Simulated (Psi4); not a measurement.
# COF2 (carbonyl fluoride) at BLYP/aug-cc-pVDZ

What is the vertical electron affinity of COF2 (carbonyl fluoride) at BLYP/aug-cc-pVDZ? 

The calculation is run with Psi4 1.11.

2 further runs of the same task are left out: 2 set aside as unsound or not needed.

**Measured values to compare with.**

NIST CCCBDB quotes, for the gas: dipole moment 0.95 D.

How close the calculation comes is told below.

**1. The structure to begin with**

COF2: 4 atoms, total charge 0, spin state singlet. As SMILES, `O=C(F)F`. The coordinates come from a PBE0-D4/def2-TZVP relaxation.

Bond lengths: O1–C2 1.169 Å, C2–F3 1.309 Å, C2–F4 1.309 Å. Angles: O1–C2–F3 126.1°, O1–C2–F4 126.1°, F3–C2–F4 107.8°.

**2. A single-point energy at BLYP/aug-cc-pVDZ**

calc.py reads:

```python
import psi4

psi4.set_memory('2200 MB')
psi4.set_num_threads(1)
psi4.core.set_output_file('run.log', False)

m = psi4.geometry("""
0 1
O
C 1 1.16875
F 2 1.309074 1 126.07761
F 2 1.30907 1 126.07782 3 -179.99993
symmetry c1
""")

psi4.set_options({
    'basis': 'aug-cc-pVDZ',
    'puream': True,
    'e_convergence': 1e-09,
    'd_convergence': 1e-08,
    'scf_type': 'pk',
    'dft_radial_points': 99,
    'dft_spherical_points': 590,
})

e, wfn = psi4.energy("blyp", molecule=m, return_wfn=True)
print(f'blyp energy: {e:.10f} Eh')
```

On the command line:

```console
python calc.py
```

run.log:

```text
[...]
  Running in c1 symmetry.
[...]
  Nuclear repulsion =  120.136421101656296
[...]
  Multiplicity = 1
[...]
  Nalpha       = 16
  Nbeta        = 16
[...]
    Number of basis functions: 92
[...]
   @RKS iter   1:  -312.82452193187601    2.56347e-02   8.22670e-03 ADIIS/DIIS
[...]
   @RKS iter  12:  -313.03172950055801   -9.66338e-13   9.59056e-10 DIIS
[...]
    Orbital Energies [Eh]
    ---------------------
    Doubly Occupied:
       1A    -24.396218     2A    -24.396207     3A    -18.851616
       4A    -10.182625     5A     -1.243711     6A     -1.173373
       7A     -1.030111     8A     -0.635409     9A     -0.571909
      10A     -0.524434    11A     -0.488080    12A     -0.426391
      13A     -0.421605    14A     -0.405077    15A     -0.360399
      16A     -0.309854
[...]
  @RKS Final Energy:  -313.03172950055801
   => Energetics <=
    Nuclear Repulsion Energy =            120.1364211016562962
    One-Electron Energy =                -670.4608630524493265
    Two-Electron Energy =                 272.1605386450216884
    DFT Exchange-Correlation Energy =     -34.8678261947866801
    Empirical Dispersion Energy =           0.0000000000000000
    VV10 Nonlocal Energy =                  0.0000000000000000
    Total Energy =                       -313.0317295005580149
[...]
 Multipole Moments:
 ------------------------------------------------------------------------------------
     Multipole            Electronic (a.u.)      Nuclear  (a.u.)        Total (a.u.)
 ------------------------------------------------------------------------------------
 L = 1.  Multiply by 2.5417464519 to convert [e a0] to [Debye]
 Dipole X            :         -0.0000003            0.0000005            0.0000002
 Dipole Y            :          0.0000051            0.0000024            0.0000076
 Dipole Z            :          1.5864722           -1.1578537            0.4286185
 Magnitude           :                                                    0.4286185
[...]
```

On the terminal:

```text
blyp energy: -313.0317295006 Eh
```

It took 23 s on 1 thread of Intel Xeon at 2.50GHz (Skylake/Cascade Lake), shared host; peak memory 0.94 GiB.

**3. The doublet anion at the same level**

job.json reads:

```json
{
 "schema_name": "qcschema_input",
 "schema_version": 1,
 "molecule": {
  "schema_name": "qcschema_molecule",
  "schema_version": 2,
  "symbols": ["O", "C", "F", "F"],
  "geometry": [-2.34828707, -0.29744289, 0.29084775, -0.17353355, -0.02197751, 0.02148619, 1.59774454, -1.5621799, 0.80250999, 0.92405718, 1.8816003, -1.11486282],
  "molecular_charge": -1,
  "molecular_multiplicity": 2,
  "fix_symmetry": "c1"
 },
 "driver": "energy",
 "model": {
  "method": "blyp",
  "basis": "aug-cc-pVDZ"
 },
 "keywords": {
  "reference": "uks",
  "puream": true,
  "e_convergence": 1e-09,
  "d_convergence": 1e-08,
  "scf_type": "pk",
  "dft_radial_points": 99,
  "dft_spherical_points": 590,
  "maxiter": 100
 }
}
```

On the command line:

```console
psi4 --qcschema job.json -n 1 --memory 2200MB
```

stdout:

```text
[...]
  Running in c1 symmetry.
[...]
  Nuclear repulsion =  120.136422958684221
[...]
  Multiplicity = 2
[...]
  Nalpha       = 17
  Nbeta        = 16
[...]
    Number of basis functions: 92
[...]
   @UKS iter   1:  -312.57869593217993    2.71461e-01   1.00970e-02 DIIS/ADIIS
[...]
   @UKS iter  15:  -312.99128839374771   -2.84217e-12   2.32226e-09 DIIS
[...]
   @S^2 Observed:                7.500953238E-01
[...]
    Orbital Energies [Eh]
    ---------------------
    Alpha Occupied:
       1A    -24.203102     2A    -24.203091     3A    -18.663801
       4A     -9.991678     5A     -1.050442     6A     -0.980738
       7A     -0.842357     8A     -0.445440     9A     -0.381980
      10A     -0.333026    11A     -0.302464    12A     -0.235443
      13A     -0.234455    14A     -0.215008    15A     -0.173009
      16A     -0.125373    17A      0.108232
    Alpha Virtual:
      18A      0.124853    19A      0.139121    20A      0.145638
      21A      0.148460    22A      0.247524    23A      0.258503
      24A      0.270986    25A      0.278327    26A      0.292723
[...]
  @UKS Final Energy:  -312.99128839374771
   => Energetics <=
    Nuclear Repulsion Energy =            120.1364229586842214
    One-Electron Energy =                -676.4923942110384587
    Two-Electron Energy =                 278.3523773896268949
    DFT Exchange-Correlation Energy =     -34.9876945310203382
    Empirical Dispersion Energy =           0.0000000000000000
    VV10 Nonlocal Energy =                  0.0000000000000000
    Total Energy =                       -312.9912883937477091
[...]
 Multipole Moments:
 ------------------------------------------------------------------------------------
     Multipole            Electronic (a.u.)      Nuclear  (a.u.)        Total (a.u.)
 ------------------------------------------------------------------------------------
 L = 1.  Multiply by 2.5417464519 to convert [e a0] to [Debye]
 Dipole X            :          1.0931446           -1.1401014           -0.0469567
 Dipole Y            :          0.1384487           -0.1444089           -0.0059602
 Dipole Z            :         -0.1353891            0.1412094            0.0058203
 Magnitude           :                                                    0.0476900
[...]
```

The result, in JSON:

```text
{
 "driver": "energy",
 "model": {
  "method": "blyp",
  "basis": "aug-cc-pVDZ"
 },
 "success": true,
 "return_result": -312.9912883937477,
 "properties": {
  "calcinfo_nbasis": 92,
  "calcinfo_nmo": 92,
  "calcinfo_nalpha": 17,
  "calcinfo_nbeta": 16,
  "calcinfo_natom": 4,
  "nuclear_repulsion_energy": 120.13642295868422,
  "return_energy": -312.9912883937477,
  "scf_one_electron_energy": -676.4923942110385,
  "scf_two_electron_energy": 278.3523773896269,
  "scf_xc_energy": -34.98769453102034,
  "scf_dipole_moment": [-0.04695674897553004, -0.0059602090014097, 0.005820318167209737],
  "scf_total_energy": -312.9912883937477,
  "scf_iterations": 15
 }
}
```

It took 39 s on 1 thread of Intel Xeon at 2.50GHz (Skylake/Cascade Lake), shared host; peak memory 0.94 GiB.

**4. What came out**

Level: BLYP/aug-cc-pVDZ.

```
                                         quantity          value
                       singlet COF2: total energy  -313.03173 Eh
                      singlet COF2: dipole moment         1.09 D
                        singlet COF2: HOMO energy       -8.43 eV
                        singlet COF2: LUMO energy       -1.69 eV
                      singlet COF2: HOMO–LUMO gap        6.74 eV
                      doublet anion: total energy  -312.99129 Eh
doublet anion: HOMO energy (highest over α and β)        2.95 eV
 doublet anion: LUMO energy (lowest over α and β)        3.40 eV
                              doublet anion: ⟨S²⟩          0.750
vertical electron affinity (to the doublet anion)      -1.100 eV
```

The anion lies 1.10 eV (106 kJ/mol) above the neutral: the electron isn't bound at this level, and such a value depends on the basis. At BLYP/aug-cc-pVDZ: The measured dipole moment is 0.95 D (NIST CCCBDB); the computed value is 0.14 D (15 %) too high. The HOMO (doublet anion) lies at positive energy, 2.95 eV, as semi-local functionals often give for anions; only total energies tell whether the electron is bound.
